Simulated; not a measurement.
System: B20 (FeSi-type) RuSi. Method: LDA (plane waves, PAW).

Settings: plane-wave cutoff 520 eV, 8×8×8 k mesh, Fermi–Dirac smearing 0.01 eV, no spin polarisation, scalar-relativistic PAW data made under PBE.

Cell (relaxed at this level):

```cif
data_Ru4Si4
_chemical_formula_sum 'Si4 Ru4'
_space_group_name_H-M_alt 'P213'
_space_group_IT_number 198
_space_group_name_Hall 'P 2ac 2ab 3'
_cell_length_a 4.66374
_cell_length_b 4.66374
_cell_length_c 4.66374
_cell_angle_alpha 90.000
_cell_angle_beta 90.000
_cell_angle_gamma 90.000
loop_
_atom_site_label
_atom_site_type_symbol
_atom_site_symmetry_multiplicity
_atom_site_Wyckoff_symbol
_atom_site_fract_x
_atom_site_fract_y
_atom_site_fract_z
_atom_site_occupancy
Si1 Si 4 a 0.83805 0.83805 0.83805 1
Ru1 Ru 4 a 0.13076 0.13076 0.13076 1
```

Task: Give the computed Γ–Γ gap, bulk modulus B0, band gap and smallest direct gap on the k points sampled.

Result: 
- Γ–Γ gap: 1.39 eV
- bulk modulus B0: 237 GPa
- band gap: 0.22 eV
- smallest direct gap on the k points sampled: 0.34 eV

Measured, for comparison: band gap 0.28 ± 0.03 eV (temperature not stated, not corrected to a static lattice, resistivity; middle of the range; as tabulated in Tomczak (2018), arXiv:1802.07220).

Note: the bulk modulus comes from volumes at which shape and atoms were relaxed.

Spin–orbit coupling is not included.

The computed numbers hold no vibrational or temperature effects.

The result took very roughly 10 core-minutes.

The program is an electronic-structure code.
